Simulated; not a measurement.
Results of r²SCAN+SOC (PAW) for 1T (CdI2-type) SnS₂.

Settings: plane-wave cutoff 560 eV, 12×12×6 k mesh (along the axes of the cell as run), Fermi–Dirac smearing 0.01 eV, PAW data made under PBE.

Response to compression and expansion:

Shape and atoms are relaxed at each volume.

```csv
V (Å³/atom),P (GPa),direct gap at Γ (eV),smallest gap on the k mesh (eV),c (Å)
23.445,0.67,2.477,1.846,6.050
23.934,0.29,2.552,1.900,6.160
24.422,0.01,2.629,1.905,6.272
24.911,-0.19,2.692,1.911,6.387
25.399,-0.31,2.696,1.918,6.505
```

The fundamental gap (1.89 eV at the equilibrium volume, with added k points) lies elsewhere than Γ–Γ.

Measured, for comparison: band gap 2.18 eV (temperature not stated, no zero-point or thermal correction, indirect; as tabulated in Gonzalez and Oleynik (2016), arXiv:1609.04381).

Note: the cell comes from a level without a dispersion term, which matters for the spacing of layers, chains or molecules.
